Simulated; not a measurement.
We consider chalcopyrite AgAlSe₂, described by r²SCAN (PAW).

Run with plane-wave cutoff 560 eV, 8×8×8 k mesh, Fermi–Dirac smearing 0.01 eV, no spin polarisation, scalar-relativistic PAW data made under PBE.

Shape and atoms are relaxed at each volume.

The direct gap at Γ against volume; x = 100 ln(V/24.615 Å³). One gap is withheld.

| V (Å³/atom) | x | gap (eV) |
|---|---|---|
| 23.630 | -4.08 | 1.918 |
| 24.122 | -2.02 | 1.850 |
| 24.615 | 0.00 | 1.785 |
| 25.107 | 1.98 | 1.726 |
| 25.599 | 3.92 | ? |

**Question.** Fit a straight line to the rows shown, give the volume deformation potential and predict the withheld gap.

**Answer.** Means of the 4 rows: x̄ = -1.030, ȳ = 1.8197 eV. Σ(x − x̄)(y − ȳ) = -0.6476 and Σ(x − x̄)² = 20.404, so the slope is -0.0317 eV per unit of x, and dE_g/d ln V = -3.2 eV. At x = 3.92: 1.8197 + (-0.0317) × (3.92 − (-1.030)) = 1.663 eV. The run gives 1.670 eV, 0.007 eV above the line, as the curve bends the same way over all rows.

Measured, for comparison: band gap 2.55 eV (temperature not stated, not corrected to a static lattice, direct or pseudo-direct at Γ; as tabulated in Ghosh et al. (2024), arXiv:2401.16805).

Spin–orbit coupling is not included.
